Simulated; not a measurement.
# BO+ (singlet): trial inputs and their diagnosis

4 inputs are run for BO+ (singlet) as typed; the log has to tell whether the result can be used and what must change.

Method: the settings change from run to run; program: unnamed code, Gaussian basis.

13 further runs of the same task are left out: 4 that didn't finish, 9 set aside as unsound or not needed. Runs told in other sessions of the task aren't counted.

## (1) What is computed

The geometry is a PBE0/def2-TZVP stationary point (not a proven minimum) of the parent state, kept for this charge and spin.

2 atoms, charge 1, spin multiplicity 1.

Atoms are counted from 1 here; the program's logs count them from 0.

Bond lengths: B1–O2 1.201 Å.

## (2) Attempt 1

File in.yaml:

```yaml
crystal:
  periodic: [false, false, false]
  atoms:
    - {symbol: B, position_ang: [0.000000, 0.000000, 0.000000]}
    - {symbol: O, position_ang: [0.000000, 0.000000, 1.200581]}
basis:
  gaussian: {orbitals: 6-31G}
total_charge: 1
correlation: {method: sc_nevpt2, electrons: all, active_space: {window: {electrons: 6, orbitals: 3}, states: [{multiplicity: 1, weights: [1, 1]}], root: 1}}
```

Run with:

```console
> dft run in.yaml --threads 1 --pin off --events-out ev --progress --plain --max-ram 2393MiB
```

Output:

```text
Functional definition: HF
  name "HF"
  cite "Fock, Z. Phys. 61, 126 (1930) doi:10.1007/BF01340294"
  parent pbe
  exchange = exact_x
  correlation = 0
341 factors; integrals over basis functions are off by at most 1.4e-7 eV
mean field evaluation 1: about -2679.2695 eV, gradient 7.9e1 eV
mean field evaluation 2: about -2679.2833 eV, gradient 7.9e1 eV
mean field evaluation 4: about -2693.0112 eV, gradient 8.9e0 eV
mean field evaluation 8: about -2693.4014 eV, gradient 5.0e-1 eV
mean field evaluation 16: about -2685.6233 eV, gradient 1.3e-1 eV
mean field -2693.40573198 eV, -98.9808349942 hartree, gradient 2.1e-6 eV, S^2 0.000000; 0 other end points of the search recorded, 0 dependent functions left out
reference -2693.40573198 eV, -98.9808349942 hartree; 6, 6 occupied and 12, 12 virtual orbitals, 341 factors
Error: 2 states are sought, and the space of determinants holds 1 states of this symmetry and spin
```

It took 0.12 s on 1 thread of Arm Neoverse V1, shared host.

**Diagnosis.** The run stopped with an error. It says: «2 states are sought, and the space of determinants holds 1 states of this symmetry and spin». Cure: ask for fewer states or enlarge the space.

## (3) Attempt 2

File in.yaml:

```yaml
crystal:
  periodic: [false, false, false]
  atoms:
    - {symbol: B, position_ang: [0.000000, 0.000000, 0.000000]}
    - {symbol: O, position_ang: [0.000000, 0.000000, 1.200581]}
basis:
  gaussian: {orbitals: 6-31G}
total_charge: 1
correlation: {active_space: {ras: {orbitals: [4, 0, 12], electrons: 9, max_holes: 2, max_particles: 2}, fixed_orbitals: true}}
scf: {lower_state_search: full}
```

Launched as before.

Output:

```text
Functional definition: HF
  name "HF"
  cite "Fock, Z. Phys. 61, 126 (1930) doi:10.1007/BF01340294"
  parent pbe
  exchange = exact_x
  correlation = 0
201 factors; integrals over basis functions are off by at most 1.1e-4 eV
mean field evaluation 1: about -2679.2695 eV, gradient 7.9e1 eV
mean field evaluation 2: about -2679.2833 eV, gradient 7.9e1 eV
mean field evaluation 4: about -2693.0111 eV, gradient 8.9e0 eV
mean field evaluation 8: about -2693.4013 eV, gradient 5.0e-1 eV
mean field evaluation 16: about -2685.6232 eV, gradient 1.3e-1 eV
mean field -2693.40560564 eV, -98.9808303514 hartree, gradient 2.1e-6 eV, S^2 0.000000; 0 other end points of the search recorded, 0 dependent functions left out
reference -2693.40560564 eV, -98.9808303514 hartree; 6, 6 occupied and 12, 12 virtual orbitals, 201 factors
Error: 9 electrons in 16 orbitals form no window around the highest filled level of the reference
```

Run time: 0.09 s. Hardware: 1 thread of Arm Neoverse V1, shared host.

**Diagnosis.** The run stopped with an error. The electron count of the restricted space is wrong. To mend it, count the correlated electrons again.

## (4) Attempt 3

File in.yaml:

```yaml
crystal:
  periodic: [false, false, false]
  atoms:
    - {symbol: B, position_ang: [0.000000, 0.000000, 0.000000]}
    - {symbol: O, position_ang: [0.000000, 0.000000, 1.200581]}
basis:
  gaussian: {orbitals: 6-31G}
total_charge: 1
correlation: {method: fic_mrcisd_q, electrons: valence, active_space: {window: {electrons: 2, orbitals: 2}, states: [{multiplicity: 1, irrep: 12, weights: [1]}]}}
```

The command is unchanged.

Output:

```text
Functional definition: HF
  name "HF"
  cite "Fock, Z. Phys. 61, 126 (1930) doi:10.1007/BF01340294"
  parent pbe
  exchange = exact_x
  correlation = 0
341 factors; integrals over basis functions are off by at most 1.4e-7 eV
mean field evaluation 1: about -2679.2695 eV, gradient 7.9e1 eV
mean field evaluation 2: about -2679.2833 eV, gradient 7.9e1 eV
mean field evaluation 4: about -2693.0112 eV, gradient 8.9e0 eV
mean field evaluation 8: about -2693.4014 eV, gradient 5.0e-1 eV
mean field evaluation 16: about -2685.6233 eV, gradient 1.3e-1 eV
mean field -2693.40573198 eV, -98.9808349942 hartree, gradient 2.1e-6 eV, S^2 0.000000; 0 other end points of the search recorded, 0 dependent functions left out
reference -2693.40573198 eV, -98.9808349942 hartree; 6, 6 occupied and 12, 12 virtual orbitals, 341 factors
Error: the irrep 12 is not accepted for these orbitals, which take A1, B1, B2, A2, or 1 to 4
```

It took 0.12 s on 1 thread of Arm Neoverse V1, shared host.

Diagnosis: The run stopped with an error. The symmetry label isn't among those of the (sub)group in which the program labels its orbitals. Fix: name an irrep that the log lists.

## (5) Attempt 4

File in.yaml:

```yaml
crystal:
  periodic: [false, false, false]
  atoms:
    - {symbol: B, position_ang: [0.050000, 0.000000, 1.200581]}
    - {symbol: O, position_ang: [0.000000, 0.000000, 1.200581]}
basis:
  gaussian: {orbitals: "6-31++G**"}
total_charge: 1
magnetization: {spin_polarized: true, initial_magnetization: 0}
correlation: {method: mp2, electrons: valence}
output: {forces: true}
```

The command is unchanged.

Output, cut to the lines that bear on the results:

```text
Functional definition: HF
  name "HF"
  cite "Fock, Z. Phys. 61, 126 (1930) doi:10.1007/BF01340294"
  parent pbe
[...]
329 factors; integrals over basis functions are off by at most 3.8e-5 eV
[...]
a density is far from that of the atoms, so the factors are made again for it
396 factors; integrals over basis functions are off by at most 2.7e-6 eV
[...]
mean field 5872.44856323 eV, 215.8085042100 hartree, gradient 2.0e-6 eV, S^2 0.032411; 6 other end points of the search recorded, 0 dependent functions left out
2 core orbitals not correlated: weight in the atoms' cores, before any rotation towards them, 0.837 or more for the frozen orbitals, at most 0.026 for the correlated occupied ones
reference 5872.44856323 eV, 215.8085042100 hartree; 4, 4 occupied and 32, 32 virtual orbitals, 396 factors
second order -1.89815502 eV of doubles, -0.00000000 eV of singles
[...]
Total energy: 5870.55040821 eV, 215.7387482998 hartree
Atom 0 at     0.050000     0.000000     1.200581 Å, force 216157.126103     0.000000     0.000000 eV/Å
Atom 1 at     0.000000     0.000000     1.200581 Å, force -216157.126103    -0.000000    -0.000000 eV/Å
Dipole moment:    -0.605597     0.000000     0.000000 e Å
```

Wall time 0.75 s (1 thread of Arm Neoverse V1, shared host).

**Diagnosis.** The run converged, which proves nothing about the input. One atom lies on top of another. The shortest distance is 0.05 Å, against 1.20 Å in the geometry of step 1. Its energy belongs to another geometry. Fix: restore its position.

## (6) How the runs ended

| attempt | level | ended | cause | time |
| --- | --- | --- | --- | --- |
| 1 | NEVPT2(6,3)/6-31G | stopped by an error | 2 states are sought, and the space of determinants holds 1 states of this symmetry and spin | 0.12 s |
| 2 | CISD/6-31G | stopped by an error | the electron count of the restricted space is wrong | 0.09 s |
| 3 | MRCISD+Q(2,2)/6-31G | stopped by an error | the symmetry label isn't among those of the (sub)group in which the program labels its orbitals | 0.12 s |
| 4 | MP2 on UHF/6-31++G** | converged | one atom lies on top of another | 0.75 s |

3 stopped by an error, 1 converged. The input that converges on a wrong geometry or spin is the dangerous one: no error points at it, so geometry and ⟨S²⟩ have to be checked.
